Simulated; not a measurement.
# HO (doublet): one geometry, many settings at distance O1–H2 = 0.973 Å, part 2 of 2

Gaussian basis; the settings change from run to run.

### 9 MRCISD+Q(7,6)/cc-pVDZ

in.yaml

```yaml
crystal:
  periodic: [false, false, false]
  atoms:
    - {symbol: O, position_ang: [0.000000, 0.000000, 0.000000]}
    - {symbol: H, position_ang: [0.000000, 0.000000, 0.973108]}
basis:
  gaussian: {orbitals: cc-pVDZ}
magnetization: {spin_polarized: false, initial_magnetization: 1}
correlation: {method: fic_mrcisd_q, electrons: outside_noble_gas, active_space: {window: {electrons: 7, orbitals: 6}, states: [{multiplicity: 2, weights: [1, 0.5, 0.5]}, {multiplicity: 4, weights: [1]}]}}
```

Command:

```console
dft run in.yaml --threads 1 --pin off --events-out ev --progress --plain --max-ram 2393MiB
```

Log:

```text
Functional definition: HF
  name "HF"
  cite "Fock, Z. Phys. 61, 126 (1930) doi:10.1007/BF01340294"
  parent pbe
  exchange = exact_x
  correlation = 0
276 factors; integrals over basis functions are off by at most 1.7e-7 eV
mean field evaluation 1: about -2051.1005 eV, gradient 1.3e1 eV
mean field evaluation 2: about -2051.1006 eV, gradient 1.3e1 eV
mean field evaluation 4: about -2051.4607 eV, gradient 1.2e0 eV
mean field evaluation 8: about -2051.4641 eV, gradient 1.7e-4 eV
mean field evaluation 16: about -2051.4641 eV, gradient 1.0e-6 eV
mean field -2051.46408609 eV, -75.3899146316 hartree, gradient 2.2e-6 eV, S^2 0.750000; 2 other end points of the search recorded, 0 dependent functions left out
reference -2051.46408609 eV, -75.3899146316 hartree; 5, 4 occupied and 14, 15 virtual orbitals, 276 factors
state -2052.10503038 eV, -75.4134688999 hartree
state -2052.07723213 eV, -75.4124473329 hartree
state -2047.27168390 eV, -75.2358466928 hartree
contracted CI cycle   1: correlation 0.00000000 eV, 0.0000000000 hartree, residual 2.19e1 eV
contracted CI cycle   2: correlation -3.72820272 eV, -0.1370089227 hartree, residual 3.61e0 eV
contracted CI cycle   3: correlation -3.84648549 eV, -0.1413557347 hartree, residual 7.00e-1 eV
contracted CI cycle   4: correlation -3.85151030 eV, -0.1415403929 hartree, residual 1.65e-1 eV
contracted CI cycle   5: correlation -3.85176056 eV, -0.1415495897 hartree, residual 3.27e-2 eV
contracted CI cycle   6: correlation -3.85177051 eV, -0.1415499554 hartree, residual 5.87e-3 eV
contracted CI cycle   7: correlation -3.85177080 eV, -0.1415499660 hartree, residual 8.57e-4 eV
state -2052.10503038 eV, -75.4134688999 hartree; corrected -2056.09260064 eV, -75.5600094039 hartree
contracted CI cycle   1: correlation 0.00000000 eV, 0.0000000000 hartree, residual 2.19e1 eV
contracted CI cycle   2: correlation -3.74982594 eV, -0.1378035616 hartree, residual 3.65e0 eV
contracted CI cycle   3: correlation -3.87176942 eV, -0.1422849018 hartree, residual 7.13e-1 eV
contracted CI cycle   4: correlation -3.87701752 eV, -0.1424777659 hartree, residual 1.69e-1 eV
contracted CI cycle   5: correlation -3.87728017 eV, -0.1424874180 hartree, residual 3.33e-2 eV
contracted CI cycle   6: correlation -3.87729044 eV, -0.1424877956 hartree, residual 5.92e-3 eV
contracted CI cycle   7: correlation -3.87729073 eV, -0.1424878063 hartree, residual 8.70e-4 eV
state -2052.07723213 eV, -75.4124473329 hartree; corrected -2056.09402425 eV, -75.5600617206 hartree
contracted CI cycle   1: correlation 0.00000000 eV, 0.0000000000 hartree, residual 2.27e1 eV
contracted CI cycle   2: correlation -4.12277993 eV, -0.1515093680 hartree, residual 4.03e0 eV
contracted CI cycle   3: correlation -4.28107438 eV, -0.1573265817 hartree, residual 7.55e-1 eV
contracted CI cycle   4: correlation -4.28711510 eV, -0.1575485739 hartree, residual 1.71e-1 eV
contracted CI cycle   5: correlation -4.28739862 eV, -0.1575589932 hartree, residual 3.47e-2 eV
contracted CI cycle   6: correlation -4.28740967 eV, -0.1575593992 hartree, residual 5.64e-3 eV
contracted CI cycle   7: correlation -4.28740994 eV, -0.1575594093 hartree, residual 1.03e-3 eV
state -2047.27168390 eV, -75.2358466928 hartree; corrected -2051.73850751 eV, -75.3999994327 hartree
state -2044.64808070 eV, -75.1394310536 hartree
contracted CI cycle   1: correlation 0.00000000 eV, 0.0000000000 hartree, residual 2.04e1 eV
contracted CI cycle   2: correlation -3.51713823 eV, -0.1292524460 hartree, residual 2.74e0 eV
contracted CI cycle   3: correlation -3.58595585 eV, -0.1317814468 hartree, residual 4.57e-1 eV
contracted CI cycle   4: correlation -3.58824375 eV, -0.1318655256 hartree, residual 1.07e-1 eV
contracted CI cycle   5: correlation -3.58835777 eV, -0.1318697157 hartree, residual 2.07e-2 eV
contracted CI cycle   6: correlation -3.58836163 eV, -0.1318698575 hartree, residual 3.62e-3 eV
contracted CI cycle   7: correlation -3.58836174 eV, -0.1318698617 hartree, residual 5.62e-4 eV
state -2044.64808070 eV, -75.1394310536 hartree; corrected -2048.36843575 eV, -75.2761515798 hartree
Total energy: -2052.79243409 eV, -75.4387305201 hartree
```

Wall time 1.1 s (1 thread of Arm Neoverse V1, shared host).

From the report: 74 determinants; active occupations (of the averaged states) 1.99, 1.81, 1.50, 1.33, 0.35, 0.01.

### 10 CASSCF(3,6)/def2-mTZVP

in.yaml

```yaml
crystal:
  periodic: [false, false, false]
  atoms:
    - {symbol: O, position_ang: [0.000000, 0.000000, 0.000000]}
    - {symbol: H, position_ang: [0.000000, 0.000000, 0.973108]}
basis:
  gaussian: {orbitals: def2-mTZVP}
magnetization: {spin_polarized: false, initial_magnetization: 1}
correlation: {active_space: {window: {electrons: 3, orbitals: 6}}}
output: {forces: true}
```

The command is unchanged.

Log:

```text
Functional definition: HF
  name "HF"
  cite "Fock, Z. Phys. 61, 126 (1930) doi:10.1007/BF01340294"
  parent pbe
  exchange = exact_x
  correlation = 0
247 factors; integrals over basis functions are off by at most 1.2e-3 eV
mean field evaluation 1: about -2051.6886 eV, gradient 1.3e1 eV
mean field evaluation 2: about -2051.6890 eV, gradient 1.3e1 eV
mean field evaluation 4: about -2052.0853 eV, gradient 1.5e0 eV
mean field evaluation 8: about -2052.0900 eV, gradient 4.8e-4 eV
mean field evaluation 16: about -2052.0900 eV, gradient 6.1e-7 eV
mean field -2052.08999282 eV, -75.4129162794 hartree, gradient 1.9e-6 eV, S^2 0.750000; 2 other end points of the search recorded, 0 dependent functions left out
reference -2052.08999282 eV, -75.4129162794 hartree; 5, 4 occupied and 22, 23 virtual orbitals, 247 factors
state -2053.16717425 eV, -75.4525019670 hartree
the calculation of the forces begins
Total energy: -2053.16717425 eV, -75.4525019670 hartree
Atom 0 at     0.000000     0.000000     0.000000 Å, force     0.000000    -0.000000    -0.158641 eV/Å
Atom 1 at     0.000000     0.000000     0.973108 Å, force    -0.000000     0.000000     0.158641 eV/Å
Dipole moment:     0.000000    -0.000000     0.351359 e Å
```

Run time: 0.93 s. Hardware: 1 thread of Arm Neoverse V1, shared host.

From the report: 90 determinants; active occupations 1.97, 1.00, 0.02, 0.00, 0.00, 0.00.

### 11 All runs side by side

Where basis and cores are those of an earlier FCI/cc-pVDZ run (-2056.0855 eV), and the state is the same kind, the miss against it is given.

| level | correlated | functions | energy (eV) | from FCI (meV) | time |
| --- | --- | --- | --- | --- | --- |
| MP2 on UHF/pcseg-2 (beside a point charge) | outside noble gas | 44 | -2057.6432 |  | 0.09 s |
| BCCD(T) on ROHF/STO-3G | valence | 6 | -2024.1914 |  | 0.12 s |
| MRCISD+Q(relaxed)(1,2)/STO-3G | all | 6 | -2024.2041 |  | 0.15 s |
| BCCD(T) on UHF/6-31++G** | valence | 25 | -2056.0388 |  | 0.51 s |
| MRCISD+Q(relaxed)(5,6)/cc-pVDZ | outside noble gas | 19 | -2056.1005 | -15.0 | 0.72 s |
| MRCISD+Q(relaxed)(5,5)/def2-SVP (lowest root of an average) | outside noble gas | 19 | -2054.2259 |  | 1.1 s |
| NEVPT2(3,8)/cc-pVDZ (mean of several states) | outside noble gas | 19 | -2051.3360 |  | 1.1 s |
| MRCISD+Q(7,6)/cc-pVDZ (mean of several states) | outside noble gas | 19 | -2052.7924 |  | 1.1 s |
| CASSCF(3,6)/def2-mTZVP |  | 27 | -2053.1672 |  | 0.93 s |

### 12 Results

What follows sums up all 2 parts.

| quantity | value |
| --- | --- |
| runs | 9 |
| quickest | MP2 on UHF/pcseg-2 (beside a point charge), 0.09 s |
| slowest | MRCISD+Q(relaxed)(5,5)/def2-SVP (lowest root of an average), 1.1 s |

What this shows: Total energies in different bases, with other cores or another treatment of relativity can't be set against each other. MRCISD+Q(relaxed)(5,5)/def2-SVP (lowest root of an average) took 13 times as long as MP2 on UHF/pcseg-2 (beside a point charge); the jobs differ in more than the method.
